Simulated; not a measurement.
In PBE (plane waves, PAW), GaSe in the hexagonal phase (P6_3/mmc; Ga on 4f, Se on 4f) relaxes to a = 3.816 Å, c = 18.217 Å. Ga has 3 nearest neighbours from 2.50 Å (trigonal pyramidal); Se has 3 nearest neighbours from 2.50 Å (trigonal pyramidal). Against the elements it lies at -0.59 eV/atom, with no fitted shifts.

The Kohn–Sham gap is 1.34 eV (smallest direct gap 1.36 eV). The valence maximum lies on the K–Γ line, 86 % of the way from K and the conduction minimum at Γ.

Measured, for comparison: gap (eV) 2.02 [temperature not stated; as given in Sangtae Kim, Miso Lee, Changho Hong et al., Scientific Data (2020), doi:10.1038/s41597-020-00723-8] against 1.34 (no spin–orbit coupling). The calculation is for a static lattice.

The PBE relaxation kept the symmetry of its start. The volume lies over 15 % above that of the usual cell of this phase: another minimum, or an error of the functional. A crystal of weakly bound layers computed without a dispersion correction: the cell and the soft elastic constants depend strongly on that. The references are the lowest solids computed at this level, not always the standard phases. Spin–orbit coupling is left out wherever it is not named.

Potentials: the later of the program's two PAW sets.
